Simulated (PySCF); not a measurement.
# [NH4]+ (ammonium) at BLYP/def2-TZVPP

What is the vertical singlet–triplet gap of [NH4]+ (ammonium) at BLYP/def2-TZVPP? The job is set up through a Python script.

The results are computed with PySCF 2.14.0.

5 further runs of the same task are left out: 1 that didn't finish, 4 set aside as unsound or not needed. Runs told in other sessions of the task aren't counted.

**What is known from experiment.**

The rotational data for the gas-phase ion belong to the deuterated isotopologue $\mathrm{NH_3D^+}$, a prolate symmetric top. Its ground-state constant is $B_0 = 131412.1315 \pm 0.013$ MHz ($1\sigma$), from millimetre-wave action spectroscopy of ions in a 4 K trap, fitted together with earlier ro-vibrational data [2]. The $J_K = 1_0$–$0_0$ frequency, equal to $2B_0 - 4D_J$, is $262817 \pm 6$ MHz ($3\sigma$), derived from infrared laser spectra, in a discharge, of the isotopologue's $\nu_4$ band, which is an N–H stretch and not the bend that carries this label in $\mathrm{NH_4^+}$ [1]. Zero-point motion places $B_0$ slightly below the equilibrium constant.

The vibrational values come from infrared spectra of ions in ices. The $\nu_4$ bend lies near 1450 cm$^{-1}$ in unphotolysed HNCO/NH$_3$ ice warmed to 120 K [4], near 1475 cm$^{-1}$ in photolysed H$_2$O/CO$_2$/NH$_3$/O$_2$ ices at 160 K [4], and near 1490 cm$^{-1}$ in ion-irradiated H$_2$O:NH$_3$:CO ice at 13 K [3]. Differences in matrix, counterion and temperature may explain the spread. A broad feature at 3000 cm$^{-1}$ in the HNCO/NH$_3$ ice is assigned to $\nu_1$, following earlier literature, and blends with overtones and combinations [4]. That stretch is infrared-inactive in the free tetrahedral ion, so the feature is a doubtful measure of its frequency.

Sources

[1] "Improved determination of the 1(0)-0(0) rotational frequency of NH3D+ from the high resolution spectrum of the v4 infrared band" (2013, arXiv:1306.3792)
[2] "Laboratory rotational ground state transitions of NH$_3$D$^+$ and CF$^+$" (2016, arXiv:1607.02369)
[3] "Radiolysis of ammonia-containing ices by energetic, heavy and highly charged ions inside dense astrophysical environments" (2009, arXiv:0910.3595)
[4] "Origin of the 6.85 micron band near young stellar objects: The ammonium ion (NH4+) revisited" (2002, arXiv:astro-ph/0212230)

This is context; the session makes no direct comparison.

### 1 The system as given

[NH4]+ has 5 atoms, charge +1, and is taken as a singlet. As SMILES, `[NH4+]`. The shape is that of a GFN2-xTB optimisation.

Bond lengths: N1–H2 1.030 Å, N1–H3 1.029 Å, N1–H4 1.030 Å, N1–H5 1.030 Å. Angles: H2–N1–H3 109.5°, H2–N1–H4 109.4°, H2–N1–H5 109.5°, H3–N1–H4 109.5°, H3–N1–H5 109.4°, H4–N1–H5 109.5°.

### 2 The energy at BLYP/def2-TZVPP

Contents of job.py:

```python
from pyscf import gto, dft

system = gto.M(
    atom='''
N      0.000151     0.000094    -0.000019
H      0.861469    -0.851737     1.522458
H     -1.847963     0.411091     0.447015
H      0.045505    -1.204417    -1.527314
H      0.940857     1.644969    -0.442139
''',
    unit='bohr',
    verbose=4,
    basis='def2-tzvpp',
    charge=1,
    max_memory=1860,
)

ks = dft.RKS(system)
ks.xc = 'blyp'
ks.conv_tol = 1e-10
ks.grids.level = 5
ks.kernel()
if not ks.converged:
    ks = ks.newton().run(ks.mo_coeff, ks.mo_occ)

energy = ks.e_tot
print('Final energy', energy)
```

On the command line:

```console
$ OMP_NUM_THREADS=1 python job.py
```

The program printed:

```text
PySCF version 2.14.0

[INPUT] num. atoms = 5
[INPUT] num. electrons = 10
[INPUT] charge = 1
[INPUT] spin (= nelec alpha-beta = 2S) = 0
[INPUT] symmetry False subgroup None
[INPUT] Mole.unit = bohr
[INPUT] Symbol           X                Y                Z      unit          X                Y                Z       unit  Magmom
[INPUT]  1 N      0.000079905759   0.000049742658  -0.000010054367 AA    0.000151000000   0.000094000000  -0.000019000000 Bohr   0.0
[INPUT]  2 H      0.455869762714  -0.450719810097   0.805650078183 AA    0.861469000000  -0.851737000000   1.522458000000 Bohr   0.0
[INPUT]  3 H     -0.977899906223   0.217539988814   0.236550150939 AA   -1.847963000000   0.411091000000   0.447015000000 Bohr   0.0
[INPUT]  4 H      0.024080208983  -0.637350028845  -0.808219762719 AA    0.045505000000  -1.204417000000  -1.527314000000 Bohr   0.0
[INPUT]  5 H      0.497880083135   0.870480107470  -0.233969882859 AA    0.940857000000   1.644969000000  -0.442139000000 Bohr   0.0

nuclear repulsion = 16.2800326474841
number of shells = 35
number of NR pGTOs = 110
number of NR cGTOs = 87
basis = def2-tzvpp
ecp = {}

******** <class 'pyscf.dft.rks.RKS'> ********
method = RKS
initial guess = minao
damping factor = 0
level_shift factor = 0
DIIS = <class 'pyscf.scf.diis.CDIIS'>
diis_start_cycle = 1
diis_space = 8
diis_damp = 0
SCF conv_tol = 1e-10
SCF conv_tol_grad = None
SCF max_cycles = 50
direct_scf = True
direct_scf_tol = 1e-13
XC library pyscf.dft.libxc version 7.0.0
    S. Lehtola, C. Steigemann, M. J.T. Oliveira, and M. A.L. Marques.,  SoftwareX 7, 1–5 (2018)
XC functionals = blyp
    A. D. Becke.,  Phys. Rev. A 38, 3098 (1988)
    C. Lee, W. Yang, and R. G. Parr.,  Phys. Rev. B 37, 785 (1988)
    B. Miehlich, A. Savin, H. Stoll, and H. Preuss.,  Chem. Phys. Lett. 157, 200 (1989)
radial grids:
    Treutler-Ahlrichs [JCP 102, 346 (1995); DOI:10.1063/1.469408] (M4) radial grids

becke partition: Becke, JCP 88, 2547 (1988); DOI:10.1063/1.454033
pruning grids: <function nwchem_prune>
grids dens level: 5
symmetrized grids: False
atomic radii adjust function: <function treutler_atomic_radii_adjust>
small_rho_cutoff = 0
Set gradient conv threshold to 1e-05
Initial guess from minao.
tot grids = 136280
init E= -57.102795260268
  HOMO = -0.49395063562252  LUMO = -0.0290169003608085  gap/eV = 12.65149
cycle= 1 E= -56.8924138806767  delta_E= 0.21  |g|= 0.169  |ddm|= 1.26
  HOMO = -0.748041574999727  LUMO = -0.252093131524298  gap/eV = 13.49544
cycle= 2 E= -56.8889892681316  delta_E= 0.00342  |g|= 0.214  |ddm|= 0.202
  HOMO = -0.7741424158019  LUMO = -0.259428542155035  gap/eV = 14.00608
cycle= 3 E= -56.8973137301461  delta_E= -0.00832  |g|= 0.0312  |ddm|= 0.0942
  HOMO = -0.766048786871388  LUMO = -0.256052486427883  gap/eV = 13.87771
cycle= 4 E= -56.8975173283841  delta_E= -0.000204  |g|= 0.00122  |ddm|= 0.0145
  HOMO = -0.766360504205534  LUMO = -0.256157827216597  gap/eV = 13.88332
cycle= 5 E= -56.8975176420701  delta_E= -3.14e-07  |g|= 3.8e-05  |ddm|= 0.000596
  HOMO = -0.76634660797266  LUMO = -0.256150899653178  gap/eV = 13.88313
cycle= 6 E= -56.8975176423947  delta_E= -3.25e-10  |g|= 1.98e-06  |ddm|= 2.1e-05
  HOMO = -0.766346890715015  LUMO = -0.256150998743585  gap/eV = 13.88314
cycle= 7 E= -56.897517642395  delta_E= -3.13e-13  |g|= 7.11e-07  |ddm|= 1.32e-06
  HOMO = -0.766346885479518  LUMO = -0.256151003168874  gap/eV = 13.88314
Extra cycle  E= -56.8975176423952  delta_E= -2.13e-13  |g|= 4.64e-07  |ddm|= 6.83e-07
converged SCF energy = -56.8975176423952
Final energy -56.89751764239524
```

Wall time 4.8 s (1 thread of Arm Neoverse V2, shared host); peak memory 0.4 GiB.

### 3 The triplet, same level

Contents of input.py:

```python
from pyscf import gto, dft

molecule = gto.M(
    atom='''
N      0.000151     0.000094    -0.000019
H      0.861469    -0.851737     1.522458
H     -1.847963     0.411091     0.447015
H      0.045505    -1.204417    -1.527314
H      0.940857     1.644969    -0.442139
''',
    charge=1,
    spin=2,
    verbose=3,
    unit='bohr',
    max_memory=1860,
    basis='def2-tzvpp',
)

ks = dft.UKS(molecule)
ks.xc = 'blyp'
ks.conv_tol = 1e-10
ks.grids.level = 5
ks.kernel()
if not ks.converged:
    ks = ks.newton().run(ks.mo_coeff, ks.mo_occ)

etot = ks.e_tot
print('E = %.10f Eh' % etot)
```

On the command line:

```console
$ OMP_NUM_THREADS=1 python input.py
```

The program printed:

```text
WARN: HOMO -0.0290169003608085 >= LUMO -0.493950635622519

WARN: HOMO -0.378326533752261 >= LUMO -0.9577562005249

WARN: HOMO -0.344002462622178 >= LUMO -0.875591279589506

WARN: HOMO -0.336036531342749 >= LUMO -0.855941508491476

WARN: HOMO -0.332378825357658 >= LUMO -0.850557550020621

WARN: HOMO -0.332564690013243 >= LUMO -0.849973550626206

WARN: HOMO -0.332701483852382 >= LUMO -0.849788221656392

WARN: HOMO -0.332886631182561 >= LUMO -0.850111944202729

WARN: HOMO -0.332896177195444 >= LUMO -0.850155054511461

WARN: HOMO -0.332883888777715 >= LUMO -0.850137052869657

WARN: HOMO -0.332866928645259 >= LUMO -0.850203902194555

WARN: HOMO -0.332892623818744 >= LUMO -0.850392632795568

WARN: HOMO -0.33289767479296 >= LUMO -0.850444751139313

WARN: HOMO -0.333051146120162 >= LUMO -0.850422869920256

WARN: HOMO -0.332858316148133 >= LUMO -0.850491353041576

WARN: HOMO -0.332795088516924 >= LUMO -0.850468141982222

WARN: HOMO -0.33278957073491 >= LUMO -0.850465869963899

WARN: HOMO -0.332813627636099 >= LUMO -0.850470265004589

WARN: HOMO -0.332820091238389 >= LUMO -0.850470172104019

WARN: HOMO -0.332844267445509 >= LUMO -0.850474950946809

WARN: HOMO -0.332831461780394 >= LUMO -0.850474104089355

WARN: HOMO -0.332834613422968 >= LUMO -0.850474555527841

WARN: HOMO -0.332834578148237 >= LUMO -0.850474452196066

WARN: HOMO -0.332834690725612 >= LUMO -0.850474685301759

converged SCF energy = -56.3810436125404  <S^2> = 2.0018813  2S+1 = 3.0012539
E = -56.3810436125 Eh
```

Run time: 21 s. Hardware: 1 thread of Arm Neoverse V2, shared host; peak memory 0.42 GiB.

### 4 Results

At BLYP/def2-TZVPP:

| quantity | value |
| --- | --- |
| singlet: total energy | -56.89752 Eh |
| singlet: HOMO energy | -20.85 eV |
| singlet: LUMO energy | -6.97 eV |
| singlet: HOMO–LUMO gap | 13.88 eV |
| triplet: total energy | -56.38104 Eh |
| triplet: HOMO energy (highest over α and β) | -9.06 eV |
| triplet: ⟨S²⟩ | 2.002 |
| vertical energy of the triplet above the singlet | 14.054 eV |

In words: At this shape the triplet lies 14.05 eV (324 kcal/mol) above the singlet.
